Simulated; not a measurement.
# Equilibrium lattice constant a of some phosphides, arsenides and antimonides

Method: HSE06 (plane waves, PAW). References are measured values corrected to a static lattice or taken at low temperature (these still hold zero-point motion). The table is a random draw of 6 from 8 solids with such references.

Values in Å.

| solid | reference | HSE06 | error (%) |
|---|---|---|---|
| zinc-blende AlAs | 5.649 | 5.682 | +0.58 |
| zinc-blende InSb | 6.468 | 6.546 | +1.21 |
| zinc-blende GaP | 5.439 | 5.465 | +0.48 |
| zinc-blende InAs | 6.047 | ? | ? |
| zinc-blende GaAs | 5.64 | 5.683 | +0.76 |
| zinc-blende BP | 4.525 | 4.524 | -0.02 |

Task: Estimate the withheld HSE06 value.

Result: The errors of the other rows run from -0.02 % to +1.21 %, with a median of +0.58 %; carried to the reference 6.047 it gives 6.082 Å. The run gives 6.108 Å (+1.01 %); the row was picked among those where that median comes within half of the row's own error. Over these 6 solids the mean error is +0.67 %, the mean absolute error 0.68 % (median 0.67 %), and the worst case zinc-blende InSb at +1.21 %; the value is above the reference in 5 of 6 cases. Over all 8 the mean error is +0.65 % and the mean absolute error 0.66 % (median 0.67 %).

All these references are brought to a static lattice.

Spin–orbit coupling is left out, also for the solids with elements from indium on (zinc-blende InSb, zinc-blende InAs); its size isn't shown.

Differences are worked out from the printed values.

The program's density-functional and Hartree–Fock values are scalar-relativistic unless marked +SOC, with PAW data made under PBE.

Not in this set, of the phosphides, arsenides and antimonides with a reference value in our tables and a result at some level: 14 for a reference at room or unstated temperature (zinc-blende BAs, chalcopyrite CdGeAs2, zinc-blende GaSb, anti-La2O3-type Mg3Sb2, NiAs-type MnAs and 9 more). These can be a level's worst cases. At least 3 more with a reference value are held back for tests. Layered and molecular crystals are counted apart.

References as tabulated in Mejia-Rodriguez and Trickey (2018), arXiv:1807.09216.

The program is a code for electronic structure.
